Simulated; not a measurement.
# Cohesive energy of some cubic alkali halides

Method: PBEsol (PAW). References are measured values corrected to a static lattice.

Values in eV/atom.

| solid | reference | PBEsol | error (eV/atom) |
|---|---|---|---|
| CsCl-type CsCl | 3.33 | 3.20 | -0.13 |
| rock-salt KF | 3.85 | 3.86 | +0.01 |
| rock-salt LiCl | 3.59 | 3.52 | -0.07 |
| rock-salt LiF | 4.46 | 4.48 | +0.02 |
| rock-salt NaF | 3.97 | 3.96 | -0.01 |
| rock-salt NaCl | 3.34 | 3.23 | -0.11 |
| rock-salt KCl | 3.37 | 3.27 | -0.10 |
| rock-salt RbCl | 3.32 | 3.21 | -0.11 |

Over these 8 solids the mean error is -0.06 eV/atom, the mean absolute error 0.07 eV/atom (median 0.08 eV/atom), and the worst case CsCl-type CsCl at -0.13 eV/atom; the value is below the reference in 6 of 8 cases.

All these references are brought to a static lattice.

Spin–orbit coupling is left out, also for the solids with elements from indium on (CsCl-type CsCl); its size isn't shown.

Differences are worked out from the printed values.

Free atoms are spin-polarised, in the lowest state found; at levels without +SOC their spin–orbit coupling is left out. Each level is taken at its own relaxed cell. The program's density-functional and Hartree–Fock values are scalar-relativistic unless marked +SOC, with PAW data made under PBE.

Not in this set, of the alkali halides with a reference value in our tables and a result at some level: 5 for the spin–orbit terms of free Br, In, Sn, Te, I and atoms past barium, a cut that leaves lighter open-shell atoms' terms in the errors; 2 for sources at odds. These can be a level's best or worst cases. At least 5 more with a reference value are held back for tests. Solids without a released value at any level aren't counted. Layered and molecular crystals are counted apart.

References as tabulated in Mejia-Rodriguez and Trickey (2018), arXiv:1807.09216; Doll and Stoll (1997), arXiv:cond-mat/9707218; Doll and Stoll (1998), arXiv:cond-mat/9801031. Worked out here from the CRC Handbook's enthalpies at 298 K, with a Debye model for the thermal and zero-point parts: CsCl.
